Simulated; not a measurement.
According to the unnamed program at the r²SCAN+D4 level (PAW), SnS in the orthorhombic phase (Pnma; Sn on 4c, S on 4c) relaxes to a = 11.411 Å, b = 3.960 Å, c = 4.527 Å. Sn has 3 nearest neighbours from 2.63 Å (trigonal pyramidal); S has 3 nearest neighbours from 2.63 Å (trigonal pyramidal). Its formation energy from the elements is -0.52 eV/atom, with no fitted shifts.

The Kohn–Sham gap is 1.19 eV (indirect). HSE06 on the same cell gives 1.39 eV. Gap from r²SCAN+D4 with spin–orbit coupling: 1.18 eV. The electron mass is 0.21, 0.24, 0.52 mₑ (principal values). The hole mass is 0.30, 0.50, 3.9 mₑ (principal values).

The elastic constants imply a Debye temperature near 210 K. Without the LO–TO term the highest mode at Γ lies at 36.6 meV. Bader charges are Sn +1.02, S -1.02 e.

Measured, for comparison: gap (eV) 1.08 [compiled measured gap; temperature not stated; as given in Manish Kothakonda, Aaron D. Kaplan, Eric B. Isaacs et al., ACS Materials Au (2022), arXiv:2208.02841] against 1.19 (1.18 with spin–orbit coupling); HSE06 1.39. The calculation is for a static lattice.

Symmetry was held in the r²SCAN+D4 relaxation. The references are the lowest solids computed at this level, not always the standard phases. Spin–orbit coupling is left out wherever it is not named.

Potentials: the earlier of the program's two PAW sets. The files were generated under PBE; for other functionals the program regenerates the frozen cores, and for LDA and PBEsol the local potential too.
